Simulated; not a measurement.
Results of PBEsol (PAW) for B20 (FeSi-type) RuSi.

Numerical settings: plane-wave cutoff 500 eV, 8×8×8 k mesh, Fermi–Dirac smearing 0.05 eV, no spin polarisation, scalar-relativistic PAW data made under PBE.

Cell (relaxed at this level):

```cif
data_Ru4Si4
_chemical_formula_sum 'Si4 Ru4'
_space_group_name_H-M_alt 'P213'
_space_group_IT_number 198
_space_group_name_Hall 'P 2ac 2ab 3'
_cell_length_a 4.68982
_cell_length_b 4.68982
_cell_length_c 4.68982
_cell_angle_alpha 90.000
_cell_angle_beta 90.000
_cell_angle_gamma 90.000
loop_
_atom_site_label
_atom_site_type_symbol
_atom_site_symmetry_multiplicity
_atom_site_Wyckoff_symbol
_atom_site_fract_x
_atom_site_fract_y
_atom_site_fract_z
_atom_site_occupancy
Si1 Si 4 a 0.83826 0.83826 0.83826 1
Ru1 Ru 4 a 0.13090 0.13090 0.13090 1
```

Task: What does this level give for the band gap?

Result: 
- band gap = 0.25 eV (on the SCF k mesh)

Measured, for comparison: band gap 0.28 ± 0.03 eV (temperature not stated, not corrected to a static lattice, resistivity; middle of the range; as tabulated in Tomczak (2018), arXiv:1802.07220).

Spin–orbit coupling is not included.

Static lattice: no zero-point or thermal effects.

It cost roughly 2.3 core-minutes of CPU time.

The program is a code for electronic structure.
